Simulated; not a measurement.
# H₃O (doublet): PBE, revPBE, r2SCAN, PBE0, B3LYP, wB97M-V, HSE06, B2PLYP, RPA-PBE over a scan of the distance O1–H3 along a hydrogen transfer, 6-31G, part 2 of 3

Gaussian basis; 6-31G, all electrons in the functionals, frozen cores in the correlation of double hybrids and RPA.

### Step 12. PBE0, 1.028 Å

The input, in.yaml:

```yaml
crystal:
  periodic: [false, false, false]
  atoms:
    - {symbol: O, position_ang: [-0.156977, -0.049094, 0.000000]}
    - {symbol: H, position_ang: [-0.406287, 0.877481, 0.000000]}
    - {symbol: H, position_ang: [0.871023, -0.049094, 0.000000]}
    - {symbol: H, position_ang: [2.027023, -0.049094, 0.000000]}
basis:
  gaussian: {orbitals: 6-31G}
magnetization: {spin_polarized: true, initial_magnetization: 1}
hamiltonian: {xc: {name: PBE0}}
output: {orbitals: {seedname: orbitals}}
```

On the command line:

```bash
$ dft run in.yaml --threads 1 --pin off --events-out ev --progress --plain --max-ram 2393MiB
```

What it wrote (excerpt; [...] marks lines left out):

```text
Functional definition: PBE0
  name "PBE0"
  cite "Adamo & Barone, J. Chem. Phys. 110, 6158 (1999) doi:10.1063/1.478522"
  cite "Perdew, Burke & Ernzerhof, Phys. Rev. Lett. 77, 3865 (1996) doi:10.1103/PhysRevLett.77.3865"
  parent pbe
[...]
171 factors; integrals over basis functions are off by at most 5.0e-4 eV
[...]
mean field -2089.62011658 eV, -76.7921228888 hartree, gradient 2.4e-5 eV, S^2 0.754985; 0 other end points of the search recorded, 0 dependent functions left out
reference -2089.62013050 eV, -76.7921234004 hartree; 6, 5 occupied and 9, 10 virtual orbitals, 171 factors
Total energy: -2089.62013050 eV, -76.7921234004 hartree
```

Wall time 0.24 s (1 thread of Intel Xeon Platinum 8488C, shared host).

From the report: ⟨S²⟩ of the determinant 0.755 (pure doublet: 0.75).

From 0.960 Å: -0.3 kcal/mol.

### Step 13. PBE0, 1.097 Å

The input, in.yaml:

```yaml
crystal:
  periodic: [false, false, false]
  atoms:
    - {symbol: O, position_ang: [-0.160633, -0.049094, 0.000000]}
    - {symbol: H, position_ang: [-0.409943, 0.877481, 0.000000]}
    - {symbol: H, position_ang: [0.936367, -0.049094, 0.000000]}
    - {symbol: H, position_ang: [2.023367, -0.049094, 0.000000]}
basis:
  gaussian: {orbitals: 6-31G}
magnetization: {spin_polarized: true, initial_magnetization: 1}
hamiltonian: {xc: {name: PBE0}}
output: {orbitals: {seedname: orbitals}}
```

Same command.

What it wrote (excerpt; [...] marks lines left out):

```text
Functional definition: PBE0
  name "PBE0"
  cite "Adamo & Barone, J. Chem. Phys. 110, 6158 (1999) doi:10.1063/1.478522"
  cite "Perdew, Burke & Ernzerhof, Phys. Rev. Lett. 77, 3865 (1996) doi:10.1103/PhysRevLett.77.3865"
  parent pbe
[...]
171 factors; integrals over basis functions are off by at most 5.8e-4 eV
[...]
mean field -2089.53947774 eV, -76.7891594662 hartree, gradient 6.3e-5 eV, S^2 0.758313; 0 other end points of the search recorded, 0 dependent functions left out
reference -2089.53949134 eV, -76.7891599660 hartree; 6, 5 occupied and 9, 10 virtual orbitals, 171 factors
Total energy: -2089.53949134 eV, -76.7891599660 hartree
```

Run time: 0.21 s. Hardware: 1 thread of Intel Xeon Platinum 8488C, shared host.

From the report: ⟨S²⟩ of the determinant 0.758 (pure doublet: 0.75).

From 0.960 Å: +1.6 kcal/mol.

### Step 14. B3LYP, 0.960 Å

The input, in.yaml:

```yaml
crystal:
  periodic: [false, false, false]
  atoms:
    - {symbol: O, position_ang: [-0.153349, -0.049094, 0.000000]}
    - {symbol: H, position_ang: [-0.402659, 0.877481, 0.000000]}
    - {symbol: H, position_ang: [0.806180, -0.049094, 0.000000]}
    - {symbol: H, position_ang: [2.030651, -0.049094, 0.000000]}
basis:
  gaussian: {orbitals: 6-31G}
magnetization: {spin_polarized: true, initial_magnetization: 1}
hamiltonian: {xc: {name: B3LYP}}
```

Launched as before.

What it wrote (excerpt; [...] marks lines left out):

```text
Functional definition: B3LYP
  name "B3LYP"
  cite "Stephens, Devlin, Chabalowski & Frisch, J. Phys. Chem. 98, 11623 (1994) doi:10.1021/j100096a001"
  cite "Becke, Phys. Rev. A 38, 3098 (1988) doi:10.1103/PhysRevA.38.3098"
  cite "Lee, Yang & Parr, Phys. Rev. B 37, 785 (1988) doi:10.1103/PhysRevB.37.785"
  cite "Vosko, Wilk & Nusair, Can. J. Phys. 58, 1200 (1980) doi:10.1139/p80-159"
[...]
171 factors; integrals over basis functions are off by at most 4.0e-4 eV
[...]
mean field -2091.99257691 eV, -76.8793091979 hartree, gradient 4.5e-5 eV, S^2 0.752726; 0 other end points of the search recorded, 0 dependent functions left out
reference -2091.99271654 eV, -76.8793143293 hartree; 6, 5 occupied and 9, 10 virtual orbitals, 171 factors
Total energy: -2091.99271654 eV, -76.8793143293 hartree
```

Run time: 0.24 s. Hardware: 1 thread of Intel Xeon Platinum 8488C, shared host.

From the report: ⟨S²⟩ of the determinant 0.753 (pure doublet: 0.75).

### Step 15. B3LYP, 1.028 Å

The input, in.yaml:

```yaml
crystal:
  periodic: [false, false, false]
  atoms:
    - {symbol: O, position_ang: [-0.156977, -0.049094, 0.000000]}
    - {symbol: H, position_ang: [-0.406287, 0.877481, 0.000000]}
    - {symbol: H, position_ang: [0.871023, -0.049094, 0.000000]}
    - {symbol: H, position_ang: [2.027023, -0.049094, 0.000000]}
basis:
  gaussian: {orbitals: 6-31G}
magnetization: {spin_polarized: true, initial_magnetization: 1}
hamiltonian: {xc: {name: B3LYP}}
```

Same command.

What it wrote (excerpt; [...] marks lines left out):

```text
Functional definition: B3LYP
  name "B3LYP"
  cite "Stephens, Devlin, Chabalowski & Frisch, J. Phys. Chem. 98, 11623 (1994) doi:10.1021/j100096a001"
  cite "Becke, Phys. Rev. A 38, 3098 (1988) doi:10.1103/PhysRevA.38.3098"
  cite "Lee, Yang & Parr, Phys. Rev. B 37, 785 (1988) doi:10.1103/PhysRevB.37.785"
  cite "Vosko, Wilk & Nusair, Can. J. Phys. 58, 1200 (1980) doi:10.1139/p80-159"
[...]
171 factors; integrals over basis functions are off by at most 5.0e-4 eV
[...]
mean field -2092.03667425 eV, -76.8809297451 hartree, gradient 8.7e-6 eV, S^2 0.754618; 0 other end points of the search recorded, 0 dependent functions left out
reference -2092.03681287 eV, -76.8809348394 hartree; 6, 5 occupied and 9, 10 virtual orbitals, 171 factors
Total energy: -2092.03681287 eV, -76.8809348394 hartree
```

Wall time 0.24 s (1 thread of Intel Xeon Platinum 8488C, shared host).

From the report: ⟨S²⟩ of the determinant 0.755 (pure doublet: 0.75).

From 0.960 Å: -1.0 kcal/mol.

### Step 16. B3LYP, 1.097 Å

The input, in.yaml:

```yaml
crystal:
  periodic: [false, false, false]
  atoms:
    - {symbol: O, position_ang: [-0.160633, -0.049094, 0.000000]}
    - {symbol: H, position_ang: [-0.409943, 0.877481, 0.000000]}
    - {symbol: H, position_ang: [0.936367, -0.049094, 0.000000]}
    - {symbol: H, position_ang: [2.023367, -0.049094, 0.000000]}
basis:
  gaussian: {orbitals: 6-31G}
magnetization: {spin_polarized: true, initial_magnetization: 1}
hamiltonian: {xc: {name: B3LYP}}
```

Launched as before.

What it wrote (excerpt; [...] marks lines left out):

```text
Functional definition: B3LYP
  name "B3LYP"
  cite "Stephens, Devlin, Chabalowski & Frisch, J. Phys. Chem. 98, 11623 (1994) doi:10.1021/j100096a001"
  cite "Becke, Phys. Rev. A 38, 3098 (1988) doi:10.1103/PhysRevA.38.3098"
  cite "Lee, Yang & Parr, Phys. Rev. B 37, 785 (1988) doi:10.1103/PhysRevB.37.785"
  cite "Vosko, Wilk & Nusair, Can. J. Phys. 58, 1200 (1980) doi:10.1139/p80-159"
[...]
171 factors; integrals over basis functions are off by at most 5.8e-4 eV
[...]
mean field -2091.98859418 eV, -76.8791628353 hartree, gradient 1.7e-5 eV, S^2 0.757145; 0 other end points of the search recorded, 0 dependent functions left out
reference -2091.98873136 eV, -76.8791678768 hartree; 6, 5 occupied and 9, 10 virtual orbitals, 171 factors
Total energy: -2091.98873136 eV, -76.8791678768 hartree
```

It took 0.24 s on 1 thread of Intel Xeon Platinum 8488C, shared host.

From the report: ⟨S²⟩ of the determinant 0.757 (pure doublet: 0.75).

From 0.960 Å: +0.1 kcal/mol.

### Step 17. wB97M-V, 0.960 Å

The input, in.yaml:

```yaml
crystal:
  periodic: [false, false, false]
  atoms:
    - {symbol: O, position_ang: [-0.153349, -0.049094, 0.000000]}
    - {symbol: H, position_ang: [-0.402659, 0.877481, 0.000000]}
    - {symbol: H, position_ang: [0.806180, -0.049094, 0.000000]}
    - {symbol: H, position_ang: [2.030651, -0.049094, 0.000000]}
basis:
  gaussian: {orbitals: 6-31G}
magnetization: {spin_polarized: true, initial_magnetization: 1}
hamiltonian: {xc: {name: wB97M-V}}
output: {orbitals: {seedname: orbitals}}
```

The command is unchanged.

What it wrote (excerpt; [...] marks lines left out):

```text
Functional definition: wB97M-V
  name "wB97M-V"
  cite "Mardirossian & Head-Gordon, J. Chem. Phys. 144, 214110 (2016) doi:10.1063/1.4952647"
  cite "Becke, J. Chem. Phys. 107, 8554 (1997) doi:10.1063/1.475007"
  cite "Vydrov & Van Voorhis, J. Chem. Phys. 133, 244103 (2010) doi:10.1063/1.3521275"
  # Of w^i u^j: cxij and so on, Table III.
[...]
  gx(w, u) = 1 - cx + cx01*u + cx10*w
[...]
171 factors; integrals over basis functions are off by at most 4.0e-4 eV
78 factors; integrals over basis functions are off by at most 5.1e-6 eV
[...]
mean field -2090.72561118 eV, -76.8327490662 hartree, gradient 4.6e-6 eV, S^2 0.752414; 0 other end points of the search recorded, 0 dependent functions left out
reference -2090.72562786 eV, -76.8327496791 hartree; 6, 5 occupied and 9, 10 virtual orbitals, 171 factors
Total energy: -2090.72562786 eV, -76.8327496791 hartree
```

Wall time 0.87 s (1 thread of Intel Xeon Platinum 8488C, shared host).

From the report: ⟨S²⟩ of the determinant 0.752 (pure doublet: 0.75).

### Step 18. wB97M-V, 1.028 Å

The input, in.yaml:

```yaml
crystal:
  periodic: [false, false, false]
  atoms:
    - {symbol: O, position_ang: [-0.156977, -0.049094, 0.000000]}
    - {symbol: H, position_ang: [-0.406287, 0.877481, 0.000000]}
    - {symbol: H, position_ang: [0.871023, -0.049094, 0.000000]}
    - {symbol: H, position_ang: [2.027023, -0.049094, 0.000000]}
basis:
  gaussian: {orbitals: 6-31G}
magnetization: {spin_polarized: true, initial_magnetization: 1}
hamiltonian: {xc: {name: wB97M-V}}
output: {orbitals: {seedname: orbitals}}
```

Launched as before.

What it wrote (excerpt; [...] marks lines left out):

```text
Functional definition: wB97M-V
  name "wB97M-V"
  cite "Mardirossian & Head-Gordon, J. Chem. Phys. 144, 214110 (2016) doi:10.1063/1.4952647"
  cite "Becke, J. Chem. Phys. 107, 8554 (1997) doi:10.1063/1.475007"
  cite "Vydrov & Van Voorhis, J. Chem. Phys. 133, 244103 (2010) doi:10.1063/1.3521275"
  # Of w^i u^j: cxij and so on, Table III.
[...]
  gx(w, u) = 1 - cx + cx01*u + cx10*w
[...]
171 factors; integrals over basis functions are off by at most 5.0e-4 eV
78 factors; integrals over basis functions are off by at most 5.2e-6 eV
[...]
mean field -2090.73949980 eV, -76.8332594635 hartree, gradient 5.9e-5 eV, S^2 0.754315; 0 other end points of the search recorded, 0 dependent functions left out
reference -2090.73951654 eV, -76.8332600788 hartree; 6, 5 occupied and 9, 10 virtual orbitals, 171 factors
Total energy: -2090.73951654 eV, -76.8332600788 hartree
```

Run time: 0.78 s. Hardware: 1 thread of Intel Xeon Platinum 8488C, shared host.

From the report: ⟨S²⟩ of the determinant 0.754 (pure doublet: 0.75).

From 0.960 Å: -0.3 kcal/mol.

### Step 19. wB97M-V, 1.097 Å

The input, in.yaml:

```yaml
crystal:
  periodic: [false, false, false]
  atoms:
    - {symbol: O, position_ang: [-0.160633, -0.049094, 0.000000]}
    - {symbol: H, position_ang: [-0.409943, 0.877481, 0.000000]}
    - {symbol: H, position_ang: [0.936367, -0.049094, 0.000000]}
    - {symbol: H, position_ang: [2.023367, -0.049094, 0.000000]}
basis:
  gaussian: {orbitals: 6-31G}
magnetization: {spin_polarized: true, initial_magnetization: 1}
hamiltonian: {xc: {name: wB97M-V}}
output: {orbitals: {seedname: orbitals}}
```

The command is unchanged.

What it wrote (excerpt; [...] marks lines left out):

```text
Functional definition: wB97M-V
  name "wB97M-V"
  cite "Mardirossian & Head-Gordon, J. Chem. Phys. 144, 214110 (2016) doi:10.1063/1.4952647"
  cite "Becke, J. Chem. Phys. 107, 8554 (1997) doi:10.1063/1.475007"
  cite "Vydrov & Van Voorhis, J. Chem. Phys. 133, 244103 (2010) doi:10.1063/1.3521275"
  # Of w^i u^j: cxij and so on, Table III.
[...]
  gx(w, u) = 1 - cx + cx01*u + cx10*w
[...]
171 factors; integrals over basis functions are off by at most 5.8e-4 eV
78 factors; integrals over basis functions are off by at most 5.2e-6 eV
[...]
mean field -2090.65899752 eV, -76.8303010594 hartree, gradient 8.8e-5 eV, S^2 0.757086; 0 other end points of the search recorded, 0 dependent functions left out
reference -2090.65901434 eV, -76.8303016773 hartree; 6, 5 occupied and 9, 10 virtual orbitals, 171 factors
Total energy: -2090.65901434 eV, -76.8303016773 hartree
```

It took 0.78 s on 1 thread of Intel Xeon Platinum 8488C, shared host.

From the report: ⟨S²⟩ of the determinant 0.757 (pure doublet: 0.75).

From 0.960 Å: +1.5 kcal/mol.

### Step 20. HSE06, 0.960 Å

The input, in.yaml:

```yaml
crystal:
  periodic: [false, false, false]
  atoms:
    - {symbol: O, position_ang: [-0.153349, -0.049094, 0.000000]}
    - {symbol: H, position_ang: [-0.402659, 0.877481, 0.000000]}
    - {symbol: H, position_ang: [0.806180, -0.049094, 0.000000]}
    - {symbol: H, position_ang: [2.030651, -0.049094, 0.000000]}
basis:
  gaussian: {orbitals: 6-31G}
magnetization: {spin_polarized: true, initial_magnetization: 1}
hamiltonian: {xc: {name: HSE06}}
```

Same command.

What it wrote (excerpt; [...] marks lines left out):

```text
Functional definition: HSE06
  name "HSE06"
  cite "Heyd, Scuseria & Ernzerhof, J. Chem. Phys. 118, 8207 (2003) doi:10.1063/1.1564060"
  cite "Krukau, Vydrov, Izmaylov & Scuseria, J. Chem. Phys. 125, 224106 (2006) doi:10.1063/1.2404663"
  cite "Heyd & Scuseria, J. Chem. Phys. 120, 7274 (2004) doi:10.1063/1.1668634"
  cite "Ernzerhof & Perdew, J. Chem. Phys. 109, 3313 (1998) doi:10.1063/1.476928"
[...]
171 factors; integrals over basis functions are off by at most 4.0e-4 eV
42 factors; integrals over basis functions are off by at most 1.4e-6 eV
[...]
mean field -2089.50752891 eV, -76.7879853684 hartree, gradient 3.8e-5 eV, S^2 0.752670; 0 other end points of the search recorded, 0 dependent functions left out
reference -2089.50754776 eV, -76.7879860610 hartree; 6, 5 occupied and 9, 10 virtual orbitals, 171 factors
Total energy: -2089.50754776 eV, -76.7879860610 hartree
```

Run time: 0.3 s. Hardware: 1 thread of Intel Xeon Platinum 8488C, shared host.

From the report: ⟨S²⟩ of the determinant 0.753 (pure doublet: 0.75).

### Step 21. HSE06, 1.028 Å

The input, in.yaml:

```yaml
crystal:
  periodic: [false, false, false]
  atoms:
    - {symbol: O, position_ang: [-0.156977, -0.049094, 0.000000]}
    - {symbol: H, position_ang: [-0.406287, 0.877481, 0.000000]}
    - {symbol: H, position_ang: [0.871023, -0.049094, 0.000000]}
    - {symbol: H, position_ang: [2.027023, -0.049094, 0.000000]}
basis:
  gaussian: {orbitals: 6-31G}
magnetization: {spin_polarized: true, initial_magnetization: 1}
hamiltonian: {xc: {name: HSE06}}
```

Same command.

What it wrote (excerpt; [...] marks lines left out):

```text
Functional definition: HSE06
  name "HSE06"
  cite "Heyd, Scuseria & Ernzerhof, J. Chem. Phys. 118, 8207 (2003) doi:10.1063/1.1564060"
  cite "Krukau, Vydrov, Izmaylov & Scuseria, J. Chem. Phys. 125, 224106 (2006) doi:10.1063/1.2404663"
  cite "Heyd & Scuseria, J. Chem. Phys. 120, 7274 (2004) doi:10.1063/1.1668634"
  cite "Ernzerhof & Perdew, J. Chem. Phys. 109, 3313 (1998) doi:10.1063/1.476928"
[...]
171 factors; integrals over basis functions are off by at most 5.0e-4 eV
42 factors; integrals over basis functions are off by at most 1.4e-6 eV
[...]
mean field -2089.52137351 eV, -76.7884941480 hartree, gradient 7.6e-6 eV, S^2 0.754928; 0 other end points of the search recorded, 0 dependent functions left out
reference -2089.52139205 eV, -76.7884948295 hartree; 6, 5 occupied and 9, 10 virtual orbitals, 171 factors
Total energy: -2089.52139205 eV, -76.7884948295 hartree
```

Run time: 0.33 s. Hardware: 1 thread of Intel Xeon Platinum 8488C, shared host.

From the report: ⟨S²⟩ of the determinant 0.755 (pure doublet: 0.75).

From 0.960 Å: -0.3 kcal/mol.

[end of part 2 of 3]
